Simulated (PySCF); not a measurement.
**wB97X-V/STO-3G run of S2F2 (Thio-thionyl fluoride)**

Aim: the vertical ionisation energy of S2F2 (Thio-thionyl fluoride) at wB97X-V/STO-3G, from 2 runs. Input form: a Python script.

The results are computed with PySCF 2.14.0.

8 further runs of the same task are left out: 8 set aside as unsound or not needed.

## 1. The molecule

S2F2: 4 atoms, total charge 0, spin state singlet. SMILES: `FS(F)=S`. The shape is that of a GFN2-xTB optimisation.

Bond lengths: F1–S2 1.681 Å, S2–F3 1.682 Å, S2–S4 1.873 Å. Angles: F1–S2–F3 90.0°, F1–S2–S4 108.4°, F3–S2–S4 108.4°.

## 2. The energy at wB97X-V/STO-3G

File input.py:

```python
# Thio-thionyl fluoride
from pyscf import gto, dft

mol = gto.Mole()
mol.atom = '''
F      0.766610     0.341640     1.237090
S     -0.514710    -0.073220     0.231030
F      0.333030    -1.428520    -0.291570
S     -0.584940     1.160090    -1.176550
'''
mol.basis = 'sto-3g'
mol.spin = 0
mol.verbose = 4
mol.max_memory = 1860
mol.build()

mf = dft.RKS(mol)
mf.xc = 'wb97x-v'
mf.nlcgrids.level = 1
mf.conv_tol = 1e-10
mf.grids.level = 5
mf.kernel()
if not mf.converged:
    mf = mf.newton().run(mf.mo_coeff, mf.mo_occ)

e_tot = mf.e_tot
print(f'total energy: {e_tot:.8f} hartree')
```

Run with:

```bash
OMP_NUM_THREADS=1 python input.py
```

Log:

```text
PySCF version 2.14.0

[INPUT] num. atoms = 4
[INPUT] num. electrons = 50
[INPUT] charge = 0
[INPUT] spin (= nelec alpha-beta = 2S) = 0
[INPUT] symmetry False subgroup None
[INPUT] Mole.unit = angstrom
[INPUT] Symbol           X                Y                Z      unit          X                Y                Z       unit  Magmom
[INPUT]  1 F      0.766610000000   0.341640000000   1.237090000000 AA    1.448682944353   0.645606033196   2.337761291438 Bohr   0.0
[INPUT]  2 S     -0.514710000000  -0.073220000000   0.231030000000 AA   -0.972660933575  -0.138365746841   0.436583426558 Bohr   0.0
[INPUT]  3 F      0.333030000000  -1.428520000000  -0.291570000000 AA    0.629335491264  -2.699511563464  -0.550987446139 Bohr   0.0
[INPUT]  4 S     -0.584940000000   1.160090000000  -1.176550000000 AA   -1.105376399303   2.192252379847  -2.223357271857 Bohr   0.0

nuclear repulsion = 233.814951749423
number of shells = 16
number of NR pGTOs = 84
number of NR cGTOs = 28
basis = sto-3g
ecp = {}

******** <class 'pyscf.dft.rks.RKS'> ********
method = RKS
initial guess = minao
damping factor = 0
level_shift factor = 0
DIIS = <class 'pyscf.scf.diis.CDIIS'>
diis_start_cycle = 1
diis_space = 8
diis_damp = 0
SCF conv_tol = 1e-10
SCF conv_tol_grad = None
SCF max_cycles = 50
direct_scf = True
direct_scf_tol = 1e-13
XC library pyscf.dft.libxc version 7.0.0
    S. Lehtola, C. Steigemann, M. J.T. Oliveira, and M. A.L. Marques.,  SoftwareX 7, 1–5 (2018)
XC functionals = wb97x-v
    N. Mardirossian and M. Head-Gordon.,  Phys. Chem. Chem. Phys. 16, 9904-9924 (2014)
radial grids:
    Treutler-Ahlrichs [JCP 102, 346 (1995); DOI:10.1063/1.469408] (M4) radial grids

becke partition: Becke, JCP 88, 2547 (1988); DOI:10.1063/1.454033
pruning grids: <function nwchem_prune>
grids dens level: 5
symmetrized grids: False
atomic radii adjust function: <function treutler_atomic_radii_adjust>
** Following is NLC and NLC Grids **
NLC functional = wb97x-v
radial grids:
    Treutler-Ahlrichs [JCP 102, 346 (1995); DOI:10.1063/1.469408] (M4) radial grids

becke partition: Becke, JCP 88, 2547 (1988); DOI:10.1063/1.454033
pruning grids: <function nwchem_prune>
grids dens level: 1
symmetrized grids: False
atomic radii adjust function: <function treutler_atomic_radii_adjust>
small_rho_cutoff = 0
Set gradient conv threshold to 1e-05
Initial guess from minao.
tot grids = 173856
tot grids = 23232
init E= -984.086563930175
  HOMO = -0.307494795948662  LUMO = -0.0487633350467129  gap/eV = 7.04044
cycle= 1 E= -983.825747213395  delta_E= 0.261  |g|= 0.698  |ddm|= 3.09
  HOMO = -0.168456125444749  LUMO = 0.118737136191959  gap/eV = 7.81493
cycle= 2 E= -983.969258855098  delta_E= -0.144  |g|= 0.425  |ddm|= 1.94
  HOMO = -0.193110221941094  LUMO = 0.171914783886097  gap/eV = 9.93284
cycle= 3 E= -984.043490998198  delta_E= -0.0742  |g|= 0.0169  |ddm|= 0.725
  HOMO = -0.189722425205599  LUMO = 0.175516097138985  gap/eV = 9.93865
cycle= 4 E= -984.04376186934  delta_E= -0.000271  |g|= 0.00799  |ddm|= 0.0656
  HOMO = -0.192064598088707  LUMO = 0.176680776131239  gap/eV = 10.03407
cycle= 5 E= -984.043813976177  delta_E= -5.21e-05  |g|= 0.00446  |ddm|= 0.0311
  HOMO = -0.191144220799924  LUMO = 0.175958791647823  gap/eV = 9.98938
cycle= 6 E= -984.043829908482  delta_E= -1.59e-05  |g|= 0.000426  |ddm|= 0.0172
  HOMO = -0.1912283588962  LUMO = 0.175965854798476  gap/eV = 9.99186
cycle= 7 E= -984.043830206479  delta_E= -2.98e-07  |g|= 0.000118  |ddm|= 0.00265
  HOMO = -0.191233607059266  LUMO = 0.175972164372938  gap/eV = 9.99218
cycle= 8 E= -984.043830230901  delta_E= -2.44e-08  |g|= 5.51e-05  |ddm|= 0.000721
  HOMO = -0.191237038968411  LUMO = 0.175973613504726  gap/eV = 9.99231
cycle= 9 E= -984.043830233973  delta_E= -3.07e-09  |g|= 1.66e-05  |ddm|= 0.000232
  HOMO = -0.191239528820195  LUMO = 0.17597334031989  gap/eV = 9.99237
cycle= 10 E= -984.04383023433  delta_E= -3.56e-10  |g|= 3.2e-06  |ddm|= 9.36e-05
  HOMO = -0.191240219178074  LUMO = 0.175973429353306  gap/eV = 9.99239
cycle= 11 E= -984.043830234343  delta_E= -1.36e-11  |g|= 4.49e-07  |ddm|= 1.87e-05
  HOMO = -0.191240222947308  LUMO = 0.175973425646594  gap/eV = 9.99239
Extra cycle  E= -984.043830234343  delta_E= 2.27e-13  |g|= 2.06e-07  |ddm|= 1.75e-06
converged SCF energy = -984.043830234343
total energy: -984.04383023 hartree
```

Wall time 26 s (1 thread of Arm Neoverse V1, shared host); peak memory 0.23 GiB.

## 3. The doublet cation at the same level

File calc.py:

```python
from pyscf import gto, dft

mol = gto.M(
    atom=[
    ('F', (0.766610, 0.341640, 1.237090)),
    ('S', (-0.514710, -0.073220, 0.231030)),
    ('F', (0.333030, -1.428520, -0.291570)),
    ('S', (-0.584940, 1.160090, -1.176550)),
],
    max_memory=1860,
    basis='sto-3g',
    spin=1,
    charge=1,
    verbose=3,
)

mf = dft.UKS(mol, xc='wb97x-v')
mf.grids.level = 5
mf.nlcgrids.level = 1
mf.conv_tol = 1e-10
mf.kernel()
if not mf.converged:
    mf = mf.newton().run(mf.mo_coeff, mf.mo_occ)

e_final = mf.e_tot
print('E = %.10f Eh' % e_final)
```

Run with:

```bash
OMP_NUM_THREADS=1 python calc.py
```

Log:

```text
WARN: HOMO -0.307494795948665 >= LUMO -0.307494795948664

converged SCF energy = -983.818596653517  <S^2> = 0.75445399  2S+1 = 2.004449
E = -983.8185966535 Eh
```

It took 44 s on 1 thread of Arm Neoverse V1, shared host; peak memory 0.24 GiB.

## 4. Results

At wB97X-V/STO-3G:

```
                                          quantity          value
                        singlet S2F2: total energy  -984.04383 Eh
                       singlet S2F2: dipole moment         1.73 D
                         singlet S2F2: HOMO energy       -5.20 eV
                         singlet S2F2: LUMO energy        4.79 eV
                       singlet S2F2: HOMO–LUMO gap        9.99 eV
                      doublet cation: total energy  -983.81860 Eh
doublet cation: HOMO energy (highest over α and β)      -15.10 eV
 doublet cation: LUMO energy (lowest over α and β)       -7.04 eV
                              doublet cation: ⟨S²⟩          0.754
vertical ionisation energy (to the doublet cation)       6.129 eV
```

In words: Removing an electron at fixed nuclei costs 6.13 eV (141 kcal/mol). The negative HOMO energy of the first species, 5.20 eV, lies 0.93 eV below that difference. In a minimal basis such a difference can be off by several eV, whatever the method. Mulliken charges (doublet cation) run from -0.01 on F1 to +0.68 on S2; they depend strongly on the basis.
